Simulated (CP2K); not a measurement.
# One shape, several levels: doublet [H2O2]+

We compute a comparison of 3 runs (UBLYP-D3(BJ)/DZVP-MOLOPT-SR-GTH, U-revPBE-D3(BJ)/TZV2P-MOLOPT-PBE-GTH, UPBE/TZV2P-MOLOPT-PBE-GTH) of doublet [H2O2]+. 

The calculation is run with CP2K 2026.2.

2 further runs of the same task are left out: 2 that didn't finish.

**Experimental background.**

Hydrogen peroxide is a twisted chain in which a single O–O bond joins two hydroxyl groups turned out of a common plane. In the gas the O–O bond is 1.4518 ± 0.0006 Å long and the O–H bond 0.962 ± 0.001 Å, with an H–O–O angle of 100.0 ± 0.1° and a dihedral angle of 113.7 ± 0.2° [2]. These are equilibrium parameters, fitted to the rotational constants of HOOH, HOOD and DOOD after coupled-cluster corrections for vibration [2]. They can be compared directly with a computed minimum, though they are not wholly independent of theory.

The measured rotational constants describe the vibrating molecule. For the ground state of HOOH, A, B and C are 301730.35, 26168.41 and 25158.11 MHz, and for DOOD 165084.51, 23328.73 and 22018.50 MHz, all quoted from earlier work [2]. Vibrational averaging places them below the constants of the static equilibrium structure, so a calculation at the minimum should give larger ones.

The two hydroxyl groups can also tunnel through the trans barrier between mirror-image forms, which splits the ground state. In HOOD, studied by submillimetre and far-infrared spectroscopy in a flowing gas of mixed isotopologues at room temperature, the splitting is 173461.54 ± 0.02 MHz [2], or roughly 6 cm⁻¹. The fit includes interaction between the two sublevels and gives each its own constants: A, B and C are 212836.71, 24848.38 and 23397.99 MHz in the lower, and 212665.34, 24812.97 and 23447.92 MHz in the upper, with fit uncertainties below 0.1 MHz [2]. A static calculation has no such splitting; it appears only when the torsional motion is solved on the potential. It also depends strongly on isotope, and in HOOH is roughly twice as large.

The infrared bands belong to H₂O₂ in ices and are doubtful as frequencies of the free molecule. After electron-irradiated water ice had been warmed to 170 K and most of the water had sublimed, the residue showed the asymmetric bend at 1389 cm⁻¹, the symmetric bend at 1454 cm⁻¹ and their combination at 2848 cm⁻¹ [3]. In the crystalline water ice at 12 K the combination band lay at 2851 ± 2 cm⁻¹ and was about 45 cm⁻¹ wide [3]. Hydrogen bonding stiffens the bends, the asymmetric one most, and so puts them well above their gas-phase positions. H₂¹⁸O₂, formed at 10 K in an ice grown from acetylene, ¹⁸O₂ and hydrogen atoms, absorbed at 832 and 1384 cm⁻¹ in reflection–absorption spectra [1]; the lower band is probably the O–O stretch.

Sources

[1] "Formation of complex molecules in translucent clouds: Acetaldehyde, vinyl alcohol, ketene, and ethanol via nonenergetic processing of C2H2 ice" (2020, arXiv:2002.06971)
[2] "Accidental Interaction in the Torsional Spectrum of Singly Deuterated Hydrogen Peroxide HOOD" (2021, arXiv:2105.09186)
[3] "Formation of Hydrogen, Oxygen, and Hydrogen Peroxide in Electron Irradiated Crystalline Water Ice" (2005, arXiv:astro-ph/0511548)

This is context; the session makes no direct comparison.

### 1 Starting point

[H2O2]+ has 4 atoms, charge +1, and is taken as a doublet. SMILES of the parent species: `OO`. The coordinates come from a PBE0-D4/def2-TZVP relaxation. That shape belongs to the parent species and isn't relaxed for this state.

Bond lengths: O1–O2 1.426 Å, O1–H3 0.965 Å, O2–H4 0.965 Å. Angles: O1–O2–H4 101.1°, O2–O1–H3 101.1°.

### 2 A single-point energy at UBLYP-D3(BJ)/DZVP-MOLOPT-SR-GTH (core potential) (run 1)

run.inp reads:

```
&GLOBAL
 PROJECT run
 RUN_TYPE ENERGY
 PRINT_LEVEL MEDIUM
&END GLOBAL

&FORCE_EVAL
 METHOD Quickstep
 &DFT
  BASIS_SET_FILE_NAME BASIS_MOLOPT
  POTENTIAL_FILE_NAME GTH_POTENTIALS
  CHARGE 1
  MULTIPLICITY 2
  UKS T
  &QS
   METHOD GPW
   EPS_DEFAULT 1.0E-10
  &END QS
  ! real-space grids
  &MGRID
   CUTOFF 400
   REL_CUTOFF 50
   NGRIDS 4
  &END MGRID
  ! no periodic images
  &POISSON
   PERIODIC NONE
   POISSON_SOLVER MULTIPOLE
  &END POISSON
  &SCF
   SCF_GUESS ATOMIC
   EPS_SCF 1.0E-06
   MAX_SCF 30
   &OT
    MINIMIZER DIIS
    PRECONDITIONER FULL_ALL
   &END OT
   &OUTER_SCF
    EPS_SCF 1.0E-06
    MAX_SCF 8
   &END OUTER_SCF
  &END SCF
  &XC
   &XC_FUNCTIONAL BLYP
   &END XC_FUNCTIONAL
   &VDW_POTENTIAL
    POTENTIAL_TYPE PAIR_POTENTIAL
    &PAIR_POTENTIAL
     TYPE DFTD3(BJ)
     PARAMETER_FILE_NAME dftd3.dat
     REFERENCE_FUNCTIONAL BLYP
     R_CUTOFF 15
    &END PAIR_POTENTIAL
   &END VDW_POTENTIAL
  &END XC
  &PRINT
   &MOMENTS
    PERIODIC F
    REFERENCE COM
    MAX_MOMENT 1
   &END MOMENTS
   &MO_CUBES
    NLUMO 5
    NHOMO -1
    WRITE_CUBE F
   &END MO_CUBES
   &HIRSHFELD OFF
   &END HIRSHFELD
  &END PRINT
 &END DFT
 ! atoms, cell and kinds
 &SUBSYS
  &CELL
   ABC 7.7 9.1 8.2
   PERIODIC NONE
  &END CELL
  &COORD
   O      3.480550     4.042500     4.249350
   O      4.015650     5.352000     4.425650
   H      4.153750     3.506600     4.686150
   H      4.219450     5.593400     3.513850
  &END COORD
  &KIND O
   BASIS_SET DZVP-MOLOPT-SR-GTH-q6
   POTENTIAL GTH-BLYP-q6
  &END KIND
  &KIND H
   BASIS_SET DZVP-MOLOPT-SR-GTH-q1
   POTENTIAL GTH-BLYP-q1
  &END KIND
 &END SUBSYS
&END FORCE_EVAL
```

Launch:

```bash
$ OMP_NUM_THREADS=1 cp2k.psmp -i run.inp -o run.out
```

Output:

```text
CP2K| version string:                                       CP2K version 2026.2
[...]
 GLOBAL| Method name                                                        CP2K
[...]
 GLOBAL| Run type                                                         ENERGY
[...]
 DFT| Spin unrestricted (spin-polarized) Kohn-Sham calculation               UKS
 DFT| Multiplicity                                                             2
[...]
 DFT| Charge                                                                   1
[...]
 FUNCTIONAL| BECKE88:
 FUNCTIONAL| LYP:
[...]
 QS| Method:                                                                 GPW
[...]
 QS| Density cutoff [a.u.]:                                                200.0
[...]
 QS| Relative density cutoff [a.u.]:                                        25.0
[...]
                             - Atoms:                                          4
[...]
                             - Spherical basis functions:                     36
[...]
 Number of electrons:                                                          7
[...]
     1 OT DIIS     0.15E+00    1.0     0.17576736       -31.1490992776 -3.11E+01
[...]
    30 OT DIIS     0.15E+00    1.1     0.00000063       -32.7177844081 -1.68E-10
  *** SCF run converged in    30 steps ***
[...]
  Overlap energy of the core charge distribution:               0.00000004681574
  Self energy of the core charge distribution:                -86.26028451083596
  Core Hamiltonian energy:                                     24.15012843003914
  Hartree energy:                                              36.64105774553202
  Exchange-correlation energy:                                 -7.24700110663629
  Dispersion energy:                                           -0.00168501299263
  Total energy:                                               -32.71778440807796
[...]
                     Mulliken Population Analysis
 #  Atom  Element  Kind  Atomic population (alpha,beta) Net charge  Spin moment
       1     O        1         3.133738     2.638657     0.227605     0.495082
       2     O        1         3.133449     2.639096     0.227455     0.494353
       3     H        2         0.366359     0.361161     0.272480     0.005199
       4     H        2         0.366453     0.361087     0.272460     0.005366
 # Total charge and spin        7.000000     6.000000     1.000000     1.000000
[...]
  Dipole moment [Debye]
    X=  0.1628621E+01 Y= -0.5489121E+00 Z= -0.8843295E+00  Total=      1.9328091
[...]
 HOMO - LUMO gap [eV] :    1.372815
 ENERGY| Total FORCE_EVAL ( QS ) energy [hartree]            -32.717784408077961
[...]
```

It took 34 s on 1 thread of Arm Neoverse V1, shared host; peak memory 0.69 GiB.

### 3 A single-point energy at U-revPBE-D3(BJ)/TZV2P-MOLOPT-PBE-GTH (core potential) (run 2)

gas.inp reads:

```
&GLOBAL
    PROJECT_NAME gas
    RUN_TYPE ENERGY
    PRINT_LEVEL MEDIUM
&END GLOBAL
&FORCE_EVAL
    METHOD Quickstep
    &DFT
        BASIS_SET_FILE_NAME BASIS_MOLOPT_UZH
        POTENTIAL_FILE_NAME POTENTIAL_UZH
        CHARGE 1
        MULTIPLICITY 2
        UKS T
        &QS
            METHOD GPW
            EPS_DEFAULT 1.0E-10
        &END QS
        &MGRID
            CUTOFF 400
            REL_CUTOFF 50
            NGRIDS 4
        &END MGRID
        &POISSON
            PERIODIC NONE
            POISSON_SOLVER MULTIPOLE
        &END POISSON
        &SCF
            SCF_GUESS ATOMIC
            EPS_SCF 1.0E-06
            MAX_SCF 40
            &OT
                MINIMIZER DIIS
                PRECONDITIONER FULL_SINGLE_INVERSE
            &END OT
            &OUTER_SCF
                EPS_SCF 1.0E-06
                MAX_SCF 8
            &END OUTER_SCF
        &END SCF
        &XC
            &XC_FUNCTIONAL
                &PBE
                    PARAMETRIZATION REVPBE
                &END PBE
            &END XC_FUNCTIONAL
            &VDW_POTENTIAL
                POTENTIAL_TYPE PAIR_POTENTIAL
                &PAIR_POTENTIAL
                    TYPE DFTD3(BJ)
                    PARAMETER_FILE_NAME dftd3.dat
                    REFERENCE_FUNCTIONAL revPBE
                    R_CUTOFF 15
                &END PAIR_POTENTIAL
            &END VDW_POTENTIAL
        &END XC
        &PRINT
            &MOMENTS
                PERIODIC F
                REFERENCE COM
                MAX_MOMENT 1
            &END MOMENTS
            &MO_CUBES
                NLUMO 5
                NHOMO -1
                WRITE_CUBE F
            &END MO_CUBES
            &HIRSHFELD OFF
            &END HIRSHFELD
        &END PRINT
    &END DFT
    &SUBSYS
        &CELL
            ABC 7.7 9.1 8.2
            PERIODIC NONE
        &END CELL
        &COORD
            O      3.480550     4.042500     4.249350
            O      4.015650     5.352000     4.425650
            H      4.153750     3.506600     4.686150
            H      4.219450     5.593400     3.513850
        &END COORD
        &KIND O
            BASIS_SET TZV2P-MOLOPT-PBE-GTH-q6
            POTENTIAL GTH-PBE-q6
        &END KIND
        &KIND H
            BASIS_SET TZV2P-MOLOPT-PBE-GTH-q1
            POTENTIAL GTH-PBE-q1
        &END KIND
    &END SUBSYS
&END FORCE_EVAL
```

Launch:

```bash
$ OMP_NUM_THREADS=1 cp2k.psmp -i gas.inp -o gas.out
```

Output:

```text
CP2K| version string:                                       CP2K version 2026.2
[...]
 GLOBAL| Method name                                                        CP2K
[...]
 GLOBAL| Run type                                                         ENERGY
[...]
 DFT| Spin unrestricted (spin-polarized) Kohn-Sham calculation               UKS
 DFT| Multiplicity                                                             2
[...]
 DFT| Charge                                                                   1
[...]
 FUNCTIONAL| PBE:
[...]
 QS| Method:                                                                 GPW
[...]
 QS| Density cutoff [a.u.]:                                                200.0
[...]
 QS| Relative density cutoff [a.u.]:                                        25.0
[...]
                             - Atoms:                                          4
[...]
                             - Spherical basis functions:                     86
[...]
 Number of electrons:                                                          7
[...]
     1 OT DIIS     0.80E-01    1.1     0.07613677       -31.2383760904 -3.12E+01
[...]
     6 OT DIIS     0.80E-01    1.1     0.00000076       -32.7801195124 -4.62E-10
  *** SCF run converged in     6 steps ***
[...]
  Overlap energy of the core charge distribution:               0.00000005324053
  Self energy of the core charge distribution:                -85.89594119479997
  Core Hamiltonian energy:                                     24.06678985281651
  Hartree energy:                                              36.37247616620819
  Exchange-correlation energy:                                 -7.32106715035572
  Dispersion energy:                                           -0.00237723954536
  Total energy:                                               -32.78011951243582
[...]
                     Mulliken Population Analysis
 #  Atom  Element  Kind  Atomic population (alpha,beta) Net charge  Spin moment
       1     O        1         3.100856     2.613045     0.286099     0.487810
       2     O        1         3.100676     2.614473     0.284851     0.486203
       3     H        2         0.399200     0.386272     0.214528     0.012929
       4     H        2         0.399268     0.386210     0.214522     0.013058
 # Total charge and spin        7.000000     6.000000     1.000000     1.000000
[...]
  Dipole moment [Debye]
    X=  0.1600498E+01 Y= -0.5394460E+00 Z= -0.8696002E+00  Total=      1.8996840
[...]
 HOMO - LUMO gap [eV] :    1.347405
 ENERGY| Total FORCE_EVAL ( QS ) energy [hartree]            -32.780119512435824
[...]
```

It took 54 s on 1 thread of Arm Neoverse V1, shared host; peak memory 0.67 GiB.

### 4 A single-point energy at UPBE/TZV2P-MOLOPT-PBE-GTH (core potential) (run 3)

molecule.inp reads:

```
&GLOBAL
   PROJECT molecule
   RUN_TYPE ENERGY
   PRINT_LEVEL MEDIUM
&END GLOBAL

&FORCE_EVAL
   METHOD QUICKSTEP
   &DFT
      BASIS_SET_FILE_NAME BASIS_MOLOPT_UZH
      POTENTIAL_FILE_NAME POTENTIAL_UZH
      CHARGE 1
      MULTIPLICITY 2
      SPIN_POLARIZED T
      &QS
         METHOD GPW
         EPS_DEFAULT 1.0E-10
      &END QS
      &MGRID
         CUTOFF 400
         REL_CUTOFF 50
         NGRIDS 4
      &END MGRID
      &POISSON
         PERIODIC NONE
         POISSON_SOLVER MULTIPOLE
      &END POISSON
      &SCF
         SCF_GUESS ATOMIC
         EPS_SCF 1.0E-06
         MAX_SCF 50
         &OT ON
            MINIMIZER DIIS
            PRECONDITIONER FULL_ALL
         &END OT
         &OUTER_SCF
            EPS_SCF 1.0E-06
            MAX_SCF 5
         &END OUTER_SCF
      &END SCF
      &XC
         &XC_FUNCTIONAL PBE
         &END XC_FUNCTIONAL
      &END XC
      &PRINT
         &MOMENTS
            PERIODIC F
            REFERENCE COM
            MAX_MOMENT 1
         &END MOMENTS
         &MO_CUBES
            NLUMO 1
            NHOMO -1
            WRITE_CUBE F
         &END MO_CUBES
         &HIRSHFELD OFF
         &END HIRSHFELD
      &END PRINT
   &END DFT
   &SUBSYS
      &CELL
         ABC [angstrom] 7.7 9.1 8.2
         PERIODIC NONE
      &END CELL
      &COORD
         O      3.480550     4.042500     4.249350
         O      4.015650     5.352000     4.425650
         H      4.153750     3.506600     4.686150
         H      4.219450     5.593400     3.513850
      &END COORD
      &KIND O
         BASIS_SET TZV2P-MOLOPT-PBE-GTH-q6
         POTENTIAL GTH-PBE-q6
      &END KIND
      &KIND H
         BASIS_SET TZV2P-MOLOPT-PBE-GTH-q1
         POTENTIAL GTH-PBE-q1
      &END KIND
   &END SUBSYS
&END FORCE_EVAL
```

Launch:

```bash
$ OMP_NUM_THREADS=1 cp2k.psmp -i molecule.inp > molecule.out 2>&1
```

Output:

```text
CP2K| version string:                                       CP2K version 2026.2
[...]
 GLOBAL| Method name                                                        CP2K
[...]
 GLOBAL| Run type                                                         ENERGY
[...]
 DFT| Spin unrestricted (spin-polarized) Kohn-Sham calculation               UKS
 DFT| Multiplicity                                                             2
[...]
 DFT| Charge                                                                   1
[...]
 FUNCTIONAL| PBE:
 QS| Method:                                                                 GPW
[...]
 QS| Density cutoff [a.u.]:                                                200.0
[...]
 QS| Relative density cutoff [a.u.]:                                        25.0
[...]
                             - Atoms:                                          4
[...]
                             - Spherical basis functions:                     86
[...]
 Number of electrons:                                                          7
[...]
     1 OT DIIS     0.15E+00    1.1     0.07617604       -31.1982600165 -3.12E+01
[...]
    29 OT DIIS     0.15E+00    1.1     0.00000091       -32.7363475641 -1.12E-09
  *** SCF run converged in    29 steps ***
[...]
  Overlap energy of the core charge distribution:               0.00000005324053
  Self energy of the core charge distribution:                -85.89594119479997
  Core Hamiltonian energy:                                     24.02813107919278
  Hartree energy:                                              36.40278122785269
  Exchange-correlation energy:                                 -7.27131872958912
  Total energy:                                               -32.73634756410311
[...]
                     Mulliken Population Analysis
 #  Atom  Element  Kind  Atomic population (alpha,beta) Net charge  Spin moment
       1     O        1         3.107770     2.620327     0.271903     0.487443
       2     O        1         3.107831     2.621009     0.271160     0.486823
       3     H        2         0.392183     0.379350     0.228467     0.012833
       4     H        2         0.392216     0.379314     0.228470     0.012901
 # Total charge and spin        7.000000     6.000000     1.000000     1.000000
[...]
  Dipole moment [Debye]
    X=  0.1605433E+01 Y= -0.5401381E+00 Z= -0.8721404E+00  Total=      1.9052020
[...]
 HOMO - LUMO gap [eV] :    1.328598
 ENERGY| Total FORCE_EVAL ( QS ) energy [hartree]            -32.736347564103106
[...]
```

Run time: 36 s. Hardware: 1 thread of Arm Neoverse V1, shared host; peak memory 0.66 GiB.

### 5 Overview of the runs

| run | level | core potential | iteration cap | energy (Eh) | HOMO energy (eV) | LUMO energy (eV) | dispersion energy (kJ/mol) | wall time |
| --- | --- | --- | --- | --- | --- | --- | --- | --- |
| 1 | UBLYP-D3(BJ)/DZVP-MOLOPT-SR-GTH (core potential) | GTH-BLYP | 30 | -32.717784 | -17.40 | -16.02 | -4.42 | 34 s |
| 2 | U-revPBE-D3(BJ)/TZV2P-MOLOPT-PBE-GTH (core potential) | GTH-PBE | 40 | -32.780120 | -17.30 | -15.95 | -6.24 | 54 s |
| 3 | UPBE/TZV2P-MOLOPT-PBE-GTH (core potential) | GTH-PBE | 50 | -32.736348 | -17.33 | -16.00 | – | 36 s |

### 6 Summary of results

| quantity | value |
| --- | --- |
| run 3: total energy | -32.73635 Eh |
| run 3: HOMO energy (highest over α and β) | -17.33 eV |
| run 3: LUMO energy (lowest over α and β) | -16.00 eV |
| run 3: ⟨S²⟩ | 0.753 |

What this shows: Totals of different functionals can't be ranked against each other. All runs together took 2.1 min, the longest 54 s.
